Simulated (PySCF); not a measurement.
# Difluoroacetonitrile (C2HF2N): geometry, NMR shifts, spin-spin couplings, electronic excitations and core binding energies

Aim: predict the NMR shifts, spin-spin couplings, electronic excitations and core binding energies of Difluoroacetonitrile (C2HF2N) (`N#CC(F)F`).

Programs: PySCF 2.14.0, with density-fitted response routines of our own. Each step states its level of theory. These are calculated values for one molecule in the gas phase, unless marked as measured. Atoms count from 0, in the outputs and in this text.

## (1) Starting geometry

6 atoms, charge 0, multiplicity 1; geometry from: MMFF94s.

Bonds of the start (Å): N0–C1 1.16, C1–C2 1.47, C2–F3 1.36, C2–F4 1.36, C2–H5 1.09.

## (2) Relaxing the molecule at PBE0-D3(BJ)/def2-SVP

Job settings and geometry (Å):

```
{"job": {"xc": "PBE0", "basis": "def2-SVP", "d3": "d3bj", "grid": 1, "kind": "geom"}, "charge": 0, "multiplicity": 1}
N      2.172327    -0.009949    -0.072647
C      1.010083    -0.005948    -0.021768
C     -0.451844    -0.005037     0.079817
F     -0.956479     1.150999    -0.428690
F     -0.974360    -1.014777    -0.666547
H     -0.799727    -0.115287     1.109835
```

**Question.** This job is followed by: GIAO PBE0/pcSseg-1 NMR shielding, non-relativistic, gas phase; B3LYP/pcJ-1 indirect spin-spin coupling, non-relativistic, gas phase; TDDFT wB97X-D/def2-SVPD, vertical, gas phase, core orbitals frozen in the response; GIAO wB97X-D/pcSseg-2 NMR shielding, non-relativistic, gas phase; delta-SCF UKS SCAN, pcX-2 on the ionised atom, pcseg-1 elsewhere, spin-free X2C. What will the session give for the following? point group; rotational constants (main isotopes); 13C shifts against TMS (PBE0/pcSseg-1); 1H shifts against TMS (PBE0/pcSseg-1); 15N shifts against NH3 (PBE0/pcSseg-1); 19F shifts against CFCl3 (PBE0/pcSseg-1, means over atoms taken as alike); largest coupling of the table (B3LYP/pcJ-1); lowest singlet (wB97X-D/def2-SVPD); brightest single state of those computed; lowest triplet; vertical ionisation energy (ΔSCF); C1s binding energies, SCAN/pcX-2; N1s binding energies, SCAN/pcX-2; F1s binding energies, SCAN/pcX-2; range of the shift of F3.

**Answer**, as computed:

| quantity | value |
| --- | --- |
| point group | Cs |
| rotational constants (main isotopes) | 10.05, 4.11, 3.10 GHz |
| 13C shifts against TMS (PBE0/pcSseg-1) | 117.1, 102.7 ppm |
| 1H shifts against TMS (PBE0/pcSseg-1) | 5.92 ppm |
| 15N shifts against NH3 (PBE0/pcSseg-1) | 319.1 ppm |
| 19F shifts against CFCl3 (PBE0/pcSseg-1, means over atoms taken as alike) | -131.7 ppm |
| measured, and computed on the same scale | F3 δ -119.8, -131.7 ppm |
| largest coupling of the table (B3LYP/pcJ-1) | 1J(C,F) C2–F3, -312.5 Hz |
| lowest singlet (wB97X-D/def2-SVPD) | 7.48 eV (166 nm), f = 0.000 |
| brightest single state of those computed | state 8, 10.26 eV, f = 0.071 |
| lowest triplet | 6.17 eV |
| vertical ionisation energy (ΔSCF) | 13.53 eV |
| C1s binding energies, SCAN/pcX-2 | C2 297.97, C1 293.56 eV |
| N1s binding energies, SCAN/pcX-2 | N0 406.71 eV |
| F1s binding energies, SCAN/pcX-2 | F3 694.59 eV |
| range of the shift of F3 | -131.7 to -122.6 ppm |

In words: The optimisation took 7 steps and gained 0.038 eV; among the close pairs (by a distance rule), C2–F3 changed most, from 1.360 to 1.339 Å. The most deshielded carbon is C1 (nitrile carbon), at 117.1 ppm: C≡N carbons fall here, among the sp2 signals but without a proton. At PBE0/pcSseg-1: The widest tensor belongs to N0: span 502 ppm, with a paramagnetic part of -390 ppm. The one measured 19F shift is missed by -11.9 ppm (computed less measured, unscaled). Vibration, temperature and solvent are missing from the calculation, so part of the miss against the measured shifts is not the functional's. In the run at B3LYP/pcJ-1, the largest coupling of the table is C2–F3 (mean over like pairs), -312.5 Hz, of which the Fermi-contact term gives -308.7 Hz. Density functionals describe couplings to fluorine poorly, F–F couplings above all, so those rows are rough. The lowest singlet, at 7.48 eV, is HOMO→LUMO 0.72, HOMO−1→LUMO+1 0.19 and is dark; of the 10 states computed, the strongest absorption comes from states 8 to 9 together at 10.26 eV. The lowest triplet lies 1.31 eV below the lowest singlet (triplets in Tamm-Dancoff, singlets in full TDDFT). In ppm, F3 (with its like atoms) moves most: its shift spreads over 9.1 ppm, from -131.7 (PBE0/pcSseg-1) to -122.6 (wB97X-D/pcSseg-2). Most of that comes from the computed reference, not from the atom's own shielding.

**Sources of the measured values.**

From G. Saielli, R. Bini, A. Bagno, Computational 19F NMR. 2. Organic compounds, RSC Adv. 2014, ESI (exp. from Berger-Braun-Kalinowski 1994 and Everett 1995): 19F shift of F3, F4 against CFCl3 (phase not stated) -119.8 ppm.

Run times: 6 timed runs behind this (inputs of 6 atoms) took 5.6 to 39 s of wall time each (median 13 s), on one thread (processor not recorded). Of these: PBE0/pcSseg-1 NMR shielding, 5.6 s; B3LYP/pcJ-1 indirect spin-spin coupling, 10 s; PBE0-D3(BJ)/def2-SVP geometry optimisation, 14 s; wB97X-D/pcSseg-2 NMR shielding, 17 s; TDDFT wB97X-D/def2-SVPD, 39 s. The times give a sense of scale, and aren't a controlled comparison.
